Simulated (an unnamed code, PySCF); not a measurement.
The molecule Li2, closed-shell singlet (the spin of the measured ground state).

Constants: fifth-degree fit in 1/R to seven points, most abundant isotopes. In def2 and cc sets the state is the lowest found near the PBE0 minimum, followed along R. The singlet is held restricted. HF and MP2 rows in def2 and cc sets belong to the determinant that coupled cluster picked by its CCSD energy.

The values were computed with the unnamed code (Gaussian basis) for Hartree–Fock, density functionals and correlated methods; PySCF for 6-31G* rows, STO-3G rows.

```json
[
 {"level": "HF/STO-3G", "r_e (Å)": "2.696", "ω_e (cm⁻¹)": "409", "α_e (cm⁻¹)": "0.0035", "B_e (cm⁻¹)": "0.661", "D_e (eV)": "-"},
 {"level": "HF/6-31G*", "r_e (Å)": "2.807", "ω_e (cm⁻¹)": "340", "α_e (cm⁻¹)": "0.0053", "B_e (cm⁻¹)": "0.610", "D_e (eV)": "-"},
 {"level": "HF/def2-TZVPP", "r_e (Å)": "2.791", "ω_e (cm⁻¹)": "336", "α_e (cm⁻¹)": "0.0054", "B_e (cm⁻¹)": "0.617", "D_e (eV)": "-"},
 {"level": "HF/aug-cc-pVQZ", "r_e (Å)": "2.784", "ω_e (cm⁻¹)": "337", "α_e (cm⁻¹)": "0.0055", "B_e (cm⁻¹)": "0.620", "D_e (eV)": "-"},
 {"level": "HF/aug-cc-pV5Z", "r_e (Å)": "2.784", "ω_e (cm⁻¹)": "337", "α_e (cm⁻¹)": "0.0055", "B_e (cm⁻¹)": "0.620", "D_e (eV)": "-"},
 {"level": "PBE/def2-TZVPP", "r_e (Å)": "2.738", "ω_e (cm⁻¹)": "330", "α_e (cm⁻¹)": "0.0072", "B_e (cm⁻¹)": "0.641", "D_e (eV)": "0.86"},
 {"level": "BP86/6-31G*", "r_e (Å)": "2.763", "ω_e (cm⁻¹)": "329", "α_e (cm⁻¹)": "0.0071", "B_e (cm⁻¹)": "0.630", "D_e (eV)": "-"},
 {"level": "r2SCAN/def2-TZVPP", "r_e (Å)": "2.762", "ω_e (cm⁻¹)": "332", "α_e (cm⁻¹)": "0.0066", "B_e (cm⁻¹)": "0.630", "D_e (eV)": "0.78"},
 {"level": "B97M-V/def2-TZVPP", "r_e (Å)": "2.661", "ω_e (cm⁻¹)": "345", "α_e (cm⁻¹)": "0.0099", "B_e (cm⁻¹)": "0.679", "D_e (eV)": "0.92"},
 {"level": "B3LYP/6-31G*", "r_e (Å)": "2.723", "ω_e (cm⁻¹)": "342", "α_e (cm⁻¹)": "0.0069", "B_e (cm⁻¹)": "0.648", "D_e (eV)": "-"},
 {"level": "B3LYP/def2-TZVPP", "r_e (Å)": "2.710", "ω_e (cm⁻¹)": "340", "α_e (cm⁻¹)": "0.0071", "B_e (cm⁻¹)": "0.654", "D_e (eV)": "0.89"},
 {"level": "PBE0/def2-TZVPP", "r_e (Å)": "2.736", "ω_e (cm⁻¹)": "338", "α_e (cm⁻¹)": "0.0065", "B_e (cm⁻¹)": "0.642", "D_e (eV)": "0.83"},
 {"level": "CAM-B3LYP/def2-TZVPP", "r_e (Å)": "2.686", "ω_e (cm⁻¹)": "355", "α_e (cm⁻¹)": "0.0063", "B_e (cm⁻¹)": "0.666", "D_e (eV)": "0.90"},
 {"level": "wB97M-V/def2-TZVPP", "r_e (Å)": "2.623", "ω_e (cm⁻¹)": "371", "α_e (cm⁻¹)": "0.0071", "B_e (cm⁻¹)": "0.698", "D_e (eV)": "1.02"},
 {"level": "B2PLYP/def2-TZVPP", "r_e (Å)": "2.719", "ω_e (cm⁻¹)": "340", "α_e (cm⁻¹)": "0.0068", "B_e (cm⁻¹)": "0.650", "D_e (eV)": "0.87"},
 {"level": "MP2/6-31G*", "r_e (Å)": "2.773", "ω_e (cm⁻¹)": "339", "α_e (cm⁻¹)": "0.0050", "B_e (cm⁻¹)": "0.625", "D_e (eV)": "-"},
 {"level": "MP2/aug-cc-pVTZ", "r_e (Å)": "2.752", "ω_e (cm⁻¹)": "340", "α_e (cm⁻¹)": "0.0061", "B_e (cm⁻¹)": "0.635", "D_e (eV)": "-"},
 {"level": "SCS-MP2/def2-TZVPP", "r_e (Å)": "2.749", "ω_e (cm⁻¹)": "338", "α_e (cm⁻¹)": "0.0062", "B_e (cm⁻¹)": "0.636", "D_e (eV)": "-"},
 {"level": "SCS-MP2/aug-cc-pVQZ", "r_e (Å)": "2.740", "ω_e (cm⁻¹)": "344", "α_e (cm⁻¹)": "0.0063", "B_e (cm⁻¹)": "0.640", "D_e (eV)": "-"},
 {"level": "SCS-MP2/def2-QZVPP", "r_e (Å)": "2.722", "ω_e (cm⁻¹)": "346", "α_e (cm⁻¹)": "0.0063", "B_e (cm⁻¹)": "0.649", "D_e (eV)": "-"},
 {"level": "SCS-MP2/aug-cc-pV5Z", "r_e (Å)": "2.739", "ω_e (cm⁻¹)": "345", "α_e (cm⁻¹)": "0.0063", "B_e (cm⁻¹)": "0.641", "D_e (eV)": "-"},
 {"level": "CCSD/aug-cc-pVTZ", "r_e (Å)": "2.701", "ω_e (cm⁻¹)": "345", "α_e (cm⁻¹)": "0.0069", "B_e (cm⁻¹)": "0.659", "D_e (eV)": "1.03"},
 {"level": "CCSD/aug-cc-pVQZ", "r_e (Å)": "2.699", "ω_e (cm⁻¹)": "346", "α_e (cm⁻¹)": "0.0069", "B_e (cm⁻¹)": "0.660", "D_e (eV)": "1.04"},
 {"level": "CCSD/def2-QZVPP", "r_e (Å)": "2.681", "ω_e (cm⁻¹)": "350", "α_e (cm⁻¹)": "0.0069", "B_e (cm⁻¹)": "0.669", "D_e (eV)": "1.03"},
 {"level": "CCSD(T)/aug-cc-pVTZ", "r_e (Å)": "2.701", "ω_e (cm⁻¹)": "345", "α_e (cm⁻¹)": "0.0069", "B_e (cm⁻¹)": "0.659", "D_e (eV)": "1.03"},
 {"level": "CCSD(T)/def2-TZVPP", "r_e (Å)": "2.712", "ω_e (cm⁻¹)": "340", "α_e (cm⁻¹)": "0.0068", "B_e (cm⁻¹)": "0.653", "D_e (eV)": "0.97"},
 {"level": "CCSD(T)/aug-cc-pVQZ", "r_e (Å)": "2.699", "ω_e (cm⁻¹)": "346", "α_e (cm⁻¹)": "0.0069", "B_e (cm⁻¹)": "0.660", "D_e (eV)": "1.04"},
 {"level": "CCSD(T)/def2-QZVPP", "r_e (Å)": "2.679", "ω_e (cm⁻¹)": "349", "α_e (cm⁻¹)": "0.0070", "B_e (cm⁻¹)": "0.670", "D_e (eV)": "1.04"},
 {"level": "CCSD(T)/aug-cc-pV5Z", "r_e (Å)": "2.699", "ω_e (cm⁻¹)": "347", "α_e (cm⁻¹)": "0.0069", "B_e (cm⁻¹)": "0.660", "D_e (eV)": "1.04"},
 {"level": "CCSD(T)/CBS(aug-cc-pVQZ, aug-cc-pV5Z)", "r_e (Å)": "2.698", "ω_e (cm⁻¹)": "347", "α_e (cm⁻¹)": "0.0069", "B_e (cm⁻¹)": "0.660", "D_e (eV)": "1.04"}
]
```

D_e counts from each atom's lowest state at the same level, without counterpoise or zero-point energy.

Correlated levels freeze the inner cores; with def2 sets outer-core shells near the valence are correlated too. CBS: X⁻³ extrapolation of the correlation energy, Hartree–Fock from the larger set. Rows in 6-31G*, STO-3G carry no dispersion term and start afresh at each structure (6-31G* with six Cartesian d functions). MP2/6-31G* freezes PySCF's default core, which is smaller on s-block atoms.

Doubts at one or more of the structures used: a restricted determinant that unrestricted orbitals would lower (HF/def2-TZVPP, HF/aug-cc-pVQZ, HF/aug-cc-pV5Z, MP2/aug-cc-pVTZ, SCS-MP2/def2-TZVPP, SCS-MP2/aug-cc-pVQZ, SCS-MP2/def2-QZVPP, SCS-MP2/aug-cc-pV5Z, CCSD/aug-cc-pVTZ, CCSD/aug-cc-pVQZ, CCSD/def2-QZVPP, CCSD(T)/aug-cc-pVTZ, CCSD(T)/def2-TZVPP, CCSD(T)/aug-cc-pVQZ, CCSD(T)/def2-QZVPP, CCSD(T)/aug-cc-pV5Z, CCSD(T)/CBS(aug-cc-pVQZ, aug-cc-pV5Z)).

Measured for the ground state: r_e 2.6729 Å [Huber and Herzberg (1979), NIST Chemistry WebBook]. ω_e 351.41 cm-1, ω_e x_e 2.5832 cm-1, B_e 0.67253 cm-1, α_e 0.0070461 cm-1 [Irikura, J. Phys. Chem. Ref. Data 36, 389 (2007)]. D_0 1.035 eV [from 0 K enthalpies of formation in NIST CCCBDB].

The unnamed code is a first-principles code.
